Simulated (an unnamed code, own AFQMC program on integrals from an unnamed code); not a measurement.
# CH3Al (singlet): AFQMC on the coupled-cluster ladder at distance Al1–C2 = 2.306 Å, cc-pVDZ

Aim: compute CH3Al (singlet) with auxiliary-field quantum Monte Carlo on the same integrals as coupled cluster, and set the energies side by side.

Method: cc-pVDZ, frozen cores; program: unnamed code, Gaussian basis, and an in-house AFQMC program on its integrals; all values are calculated.

Plan: PBE (unrestricted); r2SCAN (unrestricted); PBE0 (unrestricted); B3LYP (unrestricted); wB97M-V (unrestricted); B2PLYP (unrestricted); CCSD(T) on RHF; CCSDT(Q) on RHF; Phaseless AFQMC, CISD trial on RHF; Phaseless AFQMC, single-determinant trial on RHF; Free-projection AFQMC, CISD trial on RHF; UHF; CCSD(T) on UHF; CCSDT(Q) on UHF; Phaseless AFQMC, CISD trial on UHF; Phaseless AFQMC, single-determinant trial on UHF; Free-projection AFQMC, CISD trial on UHF.

1 further run of the same task is left out (it didn't finish).

**1. The system**

The geometry derives from a PBE0/def2-TZVP stationary point (not a proven minimum). One bond is set to the value named and the two fragments are kept rigid.

5 atoms, charge 0, spin multiplicity 1.

Atoms are counted from 1 here; the program's logs count them from 0.

Bond lengths: Al1–C2 2.306 Å, Al1–H3 1.583 Å, Al1–H4 1.583 Å, C2–H5 1.084 Å. Angles: C2–Al1–H3 115.2°, C2–Al1–H4 115.2°, H3–Al1–H4 129.7°, Al1–C2–H5 180.0°.

**2. PBE (unrestricted)**

Input file in.yaml:

```yaml
crystal:
  periodic: [false, false, false]
  atoms:
    - {symbol: Al, position_ang: [0.000000, 0.000000, 0.708214]}
    - {symbol: C, position_ang: [0.000000, 0.000000, -1.597786]}
    - {symbol: H, position_ang: [0.000000, 1.432477, 1.381328]}
    - {symbol: H, position_ang: [0.000000, -1.432476, 1.381328]}
    - {symbol: H, position_ang: [0.000000, 0.000000, -2.681475]}
basis:
  gaussian: {orbitals: cc-pVDZ}
magnetization: {spin_polarized: true, initial_magnetization: 0}
hamiltonian: {xc: {name: PBE}}
output: {orbitals: {seedname: orbitals}}
```

Launch:

```sh
> dft run in.yaml --threads 1 --pin off --events-out ev --progress --plain --max-ram 1382MiB
```

What it wrote:

```text
Functional definition: PBE
  name "PBE"
  cite "Perdew, Burke & Ernzerhof, Phys. Rev. Lett. 77, 3865 (1996) doi:10.1103/PhysRevLett.77.3865"
  parent pbe
  parameter kappa = 0.804
  parameter beta = 0.06672455060314922
  exchange = pbe_x(kappa = kappa, mu = beta*pi^2/3)
  correlation = pbe_c(beta = beta)
607 factors; their error is unknown
mean field evaluation 1: about -7667.6775 eV, gradient 2.2e1 eV
mean field evaluation 2: about -7641.1131 eV, gradient 5.0e1 eV
mean field evaluation 4: about -7671.1942 eV, gradient 2.9e0 eV
mean field evaluation 8: about -7671.1941 eV, gradient 2.9e0 eV
mean field evaluation 16: about -7671.3862 eV, gradient 1.1e0 eV
mean field evaluation 32: about -7671.0685 eV, gradient 3.9e0 eV
mean field evaluation 64: about -7671.7741 eV, gradient 6.1e0 eV
mean field evaluation 96: about -7671.6383 eV, gradient 6.2e0 eV
mean field -7672.03133635 eV, -281.9419513212 hartree, gradient 8.2e-6 eV, S^2 0.969574; 10 other end points of the search recorded, 0 dependent functions left out
reference -7672.03137423 eV, -281.9419527133 hartree; 11, 11 occupied and 36, 36 virtual orbitals, 607 factors
Total energy: -7672.03137423 eV, -281.9419527133 hartree
```

Run time: 8 s. Hardware: 1 thread of Arm Neoverse V2, shared host.

From the report: ⟨S²⟩ of the determinant 0.970 (pure singlet: 0.00). The determinant is far from a pure spin state, so its energy mixes those of several spin states (harmless only where they are near-degenerate, as at dissociation).

**3. r2SCAN (unrestricted)**

in.yaml, as its differences from that of step 2:

```diff
@@ -11,3 +11,2 @@
 magnetization: {spin_polarized: true, initial_magnetization: 0}
-hamiltonian: {xc: {name: PBE}}
-output: {orbitals: {seedname: orbitals}}
+hamiltonian: {xc: {name: r2SCAN}}
```

Launched as before.

What it wrote, shortened:

```text
Functional definition: r2SCAN
  name "r2SCAN"
  cite "Furness, Kaplan, Ning, Perdew & Sun, J. Phys. Chem. Lett. 11, 8208 (2020) doi:10.1021/acs.jpclett.0c02405"
  cite "Furness, Kaplan, Ning, Perdew & Sun, J. Phys. Chem. Lett. 11, 9248 (2020) doi:10.1021/acs.jpclett.0c03077"
  parent r2scan
[...]
607 factors; their error is unknown
[...]
mean field -7676.18733228 eV, -282.0946813547 hartree, gradient 8.8e-6 eV, S^2 0.987428; 8 other end points of the search recorded, 0 dependent functions left out
reference -7676.18734710 eV, -282.0946818992 hartree; 11, 11 occupied and 36, 36 virtual orbitals, 607 factors
Total energy: -7676.18734710 eV, -282.0946818992 hartree
```

Run time: 20 s. Hardware: 1 thread of Arm Neoverse V2, shared host.

From the report: ⟨S²⟩ of the determinant 0.987 (pure singlet: 0.00). The determinant is far from a pure spin state, so its energy mixes those of several spin states (harmless only where they are near-degenerate, as at dissociation).

**4. PBE0 (unrestricted)**

in.yaml, as its differences from that of step 3:

```diff
@@ -11,2 +11,3 @@
 magnetization: {spin_polarized: true, initial_magnetization: 0}
-hamiltonian: {xc: {name: r2SCAN}}
+hamiltonian: {xc: {name: PBE0}}
+output: {orbitals: {seedname: orbitals}}
```

Launched as before.

What it wrote, shortened:

```text
Functional definition: PBE0
  name "PBE0"
  cite "Adamo & Barone, J. Chem. Phys. 110, 6158 (1999) doi:10.1063/1.478522"
  cite "Perdew, Burke & Ernzerhof, Phys. Rev. Lett. 77, 3865 (1996) doi:10.1103/PhysRevLett.77.3865"
  parent pbe
[...]
443 factors; integrals over basis functions are off by at most 9.1e-4 eV
[...]
mean field -7672.92755125 eV, -281.9748866113 hartree, gradient 5.1e-6 eV, S^2 0.982834; 4 other end points of the search recorded, 0 dependent functions left out
reference -7672.92758031 eV, -281.9748876794 hartree; 11, 11 occupied and 36, 36 virtual orbitals, 443 factors
Total energy: -7672.92758031 eV, -281.9748876794 hartree
```

Wall time 4.5 s (1 thread of Arm Neoverse V2, shared host).

From the report: ⟨S²⟩ of the determinant 0.983 (pure singlet: 0.00). The determinant is far from a pure spin state, so its energy mixes those of several spin states (harmless only where they are near-degenerate, as at dissociation).

**5. B3LYP (unrestricted)**

in.yaml, as its differences from that of step 4:

```diff
@@ -11,3 +11,2 @@
 magnetization: {spin_polarized: true, initial_magnetization: 0}
-hamiltonian: {xc: {name: PBE0}}
-output: {orbitals: {seedname: orbitals}}
+hamiltonian: {xc: {name: B3LYP}}
```

Same command.

What it wrote, shortened:

```text
Functional definition: B3LYP
  name "B3LYP"
  cite "Stephens, Devlin, Chabalowski & Frisch, J. Phys. Chem. 98, 11623 (1994) doi:10.1021/j100096a001"
  cite "Becke, Phys. Rev. A 38, 3098 (1988) doi:10.1103/PhysRevA.38.3098"
  cite "Lee, Yang & Parr, Phys. Rev. B 37, 785 (1988) doi:10.1103/PhysRevB.37.785"
  cite "Vosko, Wilk & Nusair, Can. J. Phys. 58, 1200 (1980) doi:10.1139/p80-159"
[...]
443 factors; integrals over basis functions are off by at most 9.1e-4 eV
[...]
mean field -7678.25581021 eV, -282.1706965163 hartree, gradient 3.6e-6 eV, S^2 0.973979; 6 other end points of the search recorded, 0 dependent functions left out
reference -7678.25603744 eV, -282.1707048672 hartree; 11, 11 occupied and 36, 36 virtual orbitals, 443 factors
Total energy: -7678.25603744 eV, -282.1707048672 hartree
```

Run time: 6 s. Hardware: 1 thread of Arm Neoverse V2, shared host.

From the report: ⟨S²⟩ of the determinant 0.974 (pure singlet: 0.00). The determinant is far from a pure spin state, so its energy mixes those of several spin states (harmless only where they are near-degenerate, as at dissociation).

**6. wB97M-V (unrestricted)**

in.yaml, as its differences from that of step 5:

```diff
@@ -11,2 +11,3 @@
 magnetization: {spin_polarized: true, initial_magnetization: 0}
-hamiltonian: {xc: {name: B3LYP}}
+hamiltonian: {xc: {name: wB97M-V}}
+output: {orbitals: {seedname: orbitals}}
```

Same command.

What it wrote, shortened:

```text
Functional definition: wB97M-V
  name "wB97M-V"
  cite "Mardirossian & Head-Gordon, J. Chem. Phys. 144, 214110 (2016) doi:10.1063/1.4952647"
  cite "Becke, J. Chem. Phys. 107, 8554 (1997) doi:10.1063/1.475007"
  cite "Vydrov & Van Voorhis, J. Chem. Phys. 133, 244103 (2010) doi:10.1063/1.3521275"
  # Of w^i u^j: cxij and so on, Table III.
[...]
  gx(w, u) = 1 - cx + cx01*u + cx10*w
  gss(w, u) = css00 + css04*u^4 + css10*w + css20*w^2 + css43*w^4*u^3
  gos(w, u) = cos00 + cos10*w + (cos20 + cos21*u)*w^2 + (cos60 + cos61*u)*w^6
[...]
      + integral(e_c_pw_mod_opposite_spin*gos(b97_w_opposite, b97_u_opposite)) + vv10(b, c)
443 factors; integrals over basis functions are off by at most 9.1e-4 eV
165 factors; integrals over basis functions are off by at most 2.3e-5 eV
[...]
mean field -7676.06691571 eV, -282.0902561272 hartree, gradient 3.3e-6 eV, S^2 0.959470; 6 other end points of the search recorded, 0 dependent functions left out
reference -7676.06696096 eV, -282.0902577902 hartree; 11, 11 occupied and 36, 36 virtual orbitals, 443 factors
Total energy: -7676.06696096 eV, -282.0902577902 hartree
```

Wall time 18 s (1 thread of Arm Neoverse V2, shared host).

From the report: ⟨S²⟩ of the determinant 0.959 (pure singlet: 0.00). The determinant is far from a pure spin state, so its energy mixes those of several spin states (harmless only where they are near-degenerate, as at dissociation).

**7. B2PLYP (unrestricted)**

in.yaml, as its differences from that of step 6:

```diff
@@ -11,3 +11,3 @@
 magnetization: {spin_polarized: true, initial_magnetization: 0}
-hamiltonian: {xc: {name: wB97M-V}}
-output: {orbitals: {seedname: orbitals}}
+hamiltonian: {xc: {name: B2PLYP}}
+correlation: {electrons: outside_noble_gas}
```

The command is unchanged.

What it wrote, shortened:

```text
Functional definition: B2PLYP
  name "B2PLYP"
  cite "Grimme, J. Chem. Phys. 124, 034108 (2006) doi:10.1063/1.2148954"
  cite "Becke, Phys. Rev. A 38, 3098 (1988) doi:10.1103/PhysRevA.38.3098"
  cite "Lee, Yang & Parr, Phys. Rev. B 37, 785 (1988) doi:10.1103/PhysRevB.37.785"
[...]
443 factors; integrals over basis functions are off by at most 9.1e-4 eV
[...]
mean field -7671.44402137 eV, -281.9203678938 hartree, gradient 3.9e-8 eV, S^2 0.988489; 5 other end points of the search recorded, 0 dependent functions left out
6 core orbitals not correlated: weight in the atoms' cores, before any rotation towards them, 1.000 or more for the frozen orbitals, at most 0.000 for the correlated occupied ones
reference -7671.44416756 eV, -281.9203732663 hartree; 5, 5 occupied and 36, 36 virtual orbitals, 443 factors
second order -5.37415343 eV of doubles, -0.00000000 eV of singles
Total energy: -7672.89518899 eV, -281.9736973201 hartree
```

Wall time 7.5 s (1 thread of Arm Neoverse V2, shared host).

From the report: ⟨S²⟩ of the determinant 0.988 (pure singlet: 0.00). The determinant is far from a pure spin state, so its energy mixes those of several spin states (harmless only where they are near-degenerate, as at dissociation).

**8. CCSD(T) on RHF**

in.yaml, as its differences from that of step 7:

```diff
@@ -10,4 +10,3 @@
   gaussian: {orbitals: cc-pVDZ}
-magnetization: {spin_polarized: true, initial_magnetization: 0}
-hamiltonian: {xc: {name: B2PLYP}}
-correlation: {electrons: outside_noble_gas}
+magnetization: {spin_polarized: false}
+correlation: {method: ccsd_t, electrons: outside_noble_gas, hamiltonian_folder: ham}
```

The command is unchanged.

What it wrote, shortened:

```text
Functional definition: HF
  name "HF"
  cite "Fock, Z. Phys. 61, 126 (1930) doi:10.1007/BF01340294"
  parent pbe
[...]
443 factors; integrals over basis functions are off by at most 9.1e-4 eV
[...]
mean field -7655.47455515 eV, -281.3335008347 hartree, gradient 1.2e-6 eV, S^2 0.000000; 6 other end points of the search recorded, 0 dependent functions left out; unrestricted orbitals would lower it
determinant -7655.47455515 eV, -281.3335008347 hartree, with singles and doubles -7661.26552053 eV, -281.5463148873 hartree
determinant -7654.93389160 eV, -281.3136318157 hartree, with singles and doubles -7660.61057016 eV, -281.5222459051 hartree
unrestricted determinant -7656.65858709 eV, -281.3770132060 hartree, S^2 0.9998
6 core orbitals not correlated: weight in the atoms' cores, before any rotation towards them, 1.000 or more for the frozen orbitals, at most 0.000 for the correlated occupied ones
reference -7655.47455515 eV, -281.3335008347 hartree; 5, 5 occupied and 36, 36 virtual orbitals, 443 factors
second order -4.67332766 eV of doubles, -0.00000000 eV of singles
cycle   1  -5.79384562 eV  change   -2.9e-3 eV  update   5.4e-3
[...]
cycle  10  -5.80629255 eV  change   -1.3e-6 eV  update   6.4e-6
perturbative correction -0.19781392 eV, -0.0072695276 hartree
Total energy: -7661.47866162 eV, -281.5541476777 hartree
```

Wall time 1.1 s (1 thread of Arm Neoverse V2, shared host).

From the report: correlation -6.0041 eV; T1 0.028; largest double amplitude 0.16.

This run also writes the integrals to the folder ham.

**9. CCSDT(Q) on RHF**

in.yaml, as its differences from that of step 8:

```diff
@@ -11,2 +11,2 @@
 magnetization: {spin_polarized: false}
-correlation: {method: ccsd_t, electrons: outside_noble_gas, hamiltonian_folder: ham}
+correlation: {method: ccsdt_q, electrons: outside_noble_gas}
```

Launched as before.

What it wrote, shortened:

```text
Functional definition: HF
  name "HF"
  cite "Fock, Z. Phys. 61, 126 (1930) doi:10.1007/BF01340294"
  parent pbe
[...]
862 factors; integrals over basis functions are off by at most 1.9e-7 eV
[...]
mean field -7655.47459407 eV, -281.3335022649 hartree, gradient 1.1e-6 eV, S^2 0.000000; 6 other end points of the search recorded, 0 dependent functions left out; unrestricted orbitals would lower it
determinant -7655.47459407 eV, -281.3335022649 hartree, with singles and doubles -7661.26556088 eV, -281.5463163701 hartree
determinant -7654.93393446 eV, -281.3136333907 hartree, with singles and doubles -7660.61059850 eV, -281.5222469465 hartree
unrestricted determinant -7656.65863360 eV, -281.3770149152 hartree, S^2 0.9998
6 core orbitals not correlated: weight in the atoms' cores, before any rotation towards them, 1.000 or more for the frozen orbitals, at most 0.000 for the correlated occupied ones
reference -7655.47459407 eV, -281.3335022649 hartree; 5, 5 occupied and 36, 36 virtual orbitals, 862 factors
second order -4.67337982 eV of doubles, -0.00000000 eV of singles
cycle   1  -5.40748975 eV  change   -7.3e-1 eV  update   9.4e-2
[...]
cycle  27  -6.07919707 eV  change   -3.6e-7 eV  update   4.5e-7
perturbative correction -0.02833012 eV, -0.0010411127 hartree
Total energy: -7661.58212126 eV, -281.5579497493 hartree
```

It took 9 s on 1 thread of Arm Neoverse V2, shared host.

From the report: correlation -6.1075 eV; T1 0.030; largest double amplitude 0.33.

**10. Phaseless AFQMC, CISD trial on RHF**

It reads the integrals that the CCSD(T) run on this determinant wrote.

Launch:

```sh
> afqmc ham --method phaseless --trial cisd --walkers 60 --populations 1 --least-time 40 --time-step 0.005 --steps-per-block 50 --equilibration-blocks 28 --max-blocks 300 --target-error 0.00038 --factor-cut 1e-05 --seed 5792 --release-times 0.24,0.51,0.99,1.62,2.4 --release-step 0.03 --release-every 4 --taylor-order 6
```

What it wrote:

```text
orbitals 41  electrons 5 5  factors 305 of 443
reference energy -281.33350083 Eh
CCSD correlation -0.21337707 Eh in 16 cycles, weight of the determinant in the CISD state 0.8487
energy of the start -281.546878 Eh
 block  time / (1/Eh)  mean weight  energy / Eh
     1     0.250  1.0001  -281.543724
     2     0.500  0.9991  -281.545386
     3     0.750  0.9991  -281.546938
     4     1.000  1.0008  -281.550193
     5     1.250  1.0005  -281.556581
     6     1.500  0.9993  -281.557695
     7     1.750  0.9995  -281.552861
     8     2.000  0.9996  -281.555204
     9     2.250  1.0007  -281.552493
    10     2.500  0.9981  -281.552184
    17     4.250  0.9996  -281.557645
    25     6.250  0.9990  -281.557040
    33     8.250  1.0023  -281.574988
    41    10.250  0.9977  -281.577932
    49    12.250  1.0017  -281.554390
    57    14.250  1.0043  -281.562336
    65    16.250  0.9957  -281.552348
    73    18.250  0.9978  -281.563629
    81    20.250  1.0032  -281.560145
    89    22.250  0.9983  -281.558406
    97    24.250  0.9992  -281.559897
   105    26.250  0.9984  -281.559821
   113    28.250  0.9993  -281.561894
   121    30.250  0.9996  -281.562600
   129    32.250  1.0000  -281.564255
   137    34.250  0.9981  -281.568484
   145    36.250  0.9999  -281.556177
   153    38.250  1.0012  -281.552060
   161    40.250  0.9991  -281.553317
   169    42.250  0.9997  -281.550436
   177    44.250  1.0005  -281.554995
   185    46.250  0.9955  -281.557585
   193    48.250  0.9995  -281.561506
   201    50.250  0.9984  -281.556672
   209    52.250  1.0004  -281.560495
   217    54.250  1.0006  -281.554687
   225    56.250  1.0017  -281.559701
   233    58.250  0.9994  -281.552770
   241    60.250  0.9999  -281.550157
   249    62.250  0.9980  -281.555511
   257    64.250  0.9982  -281.550786
   265    66.250  0.9991  -281.551666
   273    68.250  0.9971  -281.551953
   281    70.250  1.0009  -281.554606
   289    72.250  1.0010  -281.555418
   297    74.250  1.0004  -281.554570
   305    76.250  0.9997  -281.548406
   313    78.250  0.9986  -281.555091
   321    80.250  1.0022  -281.554948
blocks merged  error / Eh  count
     1  0.000318  300
     2  0.000378  150
     4  0.000456  75
     8  0.000450  37
    16  0.000576  18
    32  0.000699  9
released: time / (1/Eh)  energy / Eh  error  mean overlap
  0.24  -281.557697  0.000820  0.9994
  0.51  -281.557888  0.000704  1.0014
  0.99  -281.558607  0.000813  1.0050
  1.62  -281.558454  0.001007  1.0250
  2.40  -281.559387  0.001715  0.9960
energy -281.557645 +/- 0.000576 Eh
```

Energy -7661.5738 ± 0.0157 eV. The run doesn't count as converged. Caveats: constraint bias not in the error; error not settled; error above the target. The error still grows with block length (0.0122 to 0.0190 eV), so the bar may be too small.

**11. Phaseless AFQMC, single-determinant trial on RHF**

It reads the integrals that the CCSD(T) run on this determinant wrote.

Launch:

```sh
> afqmc ham --method phaseless --trial hf --walkers 120 --populations 1 --least-time 40 --time-step 0.005 --steps-per-block 20 --equilibration-blocks 112 --max-blocks 600 --target-error 0.00114 --factor-cut 1e-05 --seed 582 --taylor-order 6
```

What it wrote:

```text
orbitals 41  electrons 5 5  factors 305 of 443
reference energy -281.33350083 Eh
CCSD correlation -0.21337707 Eh in 16 cycles, weight of the determinant in the CISD state 0.8487
energy of the start -281.333501 Eh
 block  time / (1/Eh)  mean weight  energy / Eh
     1     0.100  1.0004  -281.373467
     2     0.200  0.9998  -281.406351
     3     0.300  1.0015  -281.424320
     4     0.400  1.0002  -281.439371
     5     0.500  1.0010  -281.458631
     6     0.600  0.9991  -281.473554
     7     0.700  1.0001  -281.489580
     8     0.800  1.0013  -281.497883
     9     0.900  1.0033  -281.509215
    10     1.000  1.0013  -281.511629
    18     1.800  1.0008  -281.516169
    35     3.500  0.9979  -281.530281
    52     5.200  0.9995  -281.571014
    69     6.900  0.9996  -281.552384
    86     8.600  0.9998  -281.568315
   103    10.300  0.9999  -281.604705
   120    12.000  1.0018  -281.558945
   137    13.700  1.0002  -281.548929
   154    15.400  1.0025  -281.585638
   171    17.100  1.0000  -281.566428
   188    18.800  1.0011  -281.572170
   205    20.500  1.0005  -281.555308
   222    22.200  1.0009  -281.583809
   239    23.900  1.0003  -281.552507
   256    25.600  0.9997  -281.584153
   273    27.300  0.9984  -281.591167
   290    29.000  0.9975  -281.549391
   307    30.700  0.9986  -281.544473
   324    32.400  0.9995  -281.575304
   341    34.100  1.0008  -281.581439
   358    35.800  1.0005  -281.536014
   375    37.500  0.9998  -281.578690
   392    39.200  1.0001  -281.585100
   409    40.900  1.0003  -281.589013
   426    42.600  0.9983  -281.571787
   443    44.300  0.9995  -281.552099
   460    46.000  0.9996  -281.576156
   477    47.700  0.9996  -281.550324
   494    49.400  0.9989  -281.555901
   511    51.100  0.9999  -281.528637
   528    52.800  0.9989  -281.567979
   545    54.500  1.0005  -281.580704
   562    56.200  1.0010  -281.580724
   579    57.900  0.9989  -281.575160
   596    59.600  0.9990  -281.557281
   613    61.300  0.9997  -281.569009
   630    63.000  1.0004  -281.582812
   647    64.700  1.0013  -281.549644
   664    66.400  1.0003  -281.577524
   681    68.100  0.9991  -281.554037
   698    69.800  1.0013  -281.562011
blocks merged  error / Eh  count
     1  0.000923  600
     2  0.001227  300
     4  0.001648  150
     8  0.001898  75
    16  0.002270  37
    32  0.002179  18
    64  0.002141  9
energy -281.566184 +/- 0.002270 Eh
```

Energy -7661.8062 ± 0.0618 eV. Caveats: constraint bias not in the error; error above the target.

**12. Free-projection AFQMC, CISD trial on RHF**

It reads the integrals that the CCSD(T) run on this determinant wrote.

Launch:

```sh
> afqmc ham --method free --trial cisd --walkers 60 --time-step 0.03 --max-blocks 80 --target-error 0.00038 --factor-cut 1e-05 --seed 5526 --times 0,0.21,0.42,0.81,1.2,1.8,2.4,3 --taylor-order 8
```

What it wrote:

```text
orbitals 41  electrons 5 5  factors 305 of 443
reference energy -281.33350083 Eh
CCSD correlation -0.21337707 Eh in 16 cycles, weight of the determinant in the CISD state 0.8487
repeat  energy at the last time / Eh  error
    10  -281.555970  0.001588
    20  -281.555970  0.001026
    30  -281.555664  0.000769
    40  -281.555478  0.000652
    50  -281.555364  0.000589
    60  -281.555269  0.000556
    70  -281.555492  0.000545
    80  -281.555542  0.000492
time / (1/Eh)  energy / Eh  error  mean overlap
  0.00  -281.546622  0.000214  1.1762
  0.21  -281.549806  0.000244  1.1701
  0.42  -281.551948  0.000288  1.1681
  0.81  -281.554061  0.000338  1.1523
  1.20  -281.555051  0.000360  1.1400
  1.80  -281.555324  0.000397  1.1575
  2.40  -281.555467  0.000423  1.1650
  3.00  -281.555542  0.000492  1.1987
energy -281.555542 +/- 0.000492 Eh
```

Energy -7661.5166 ± 0.0134 eV. Caveats: remainder of the start not in the error.

[end of part 1 of 2]
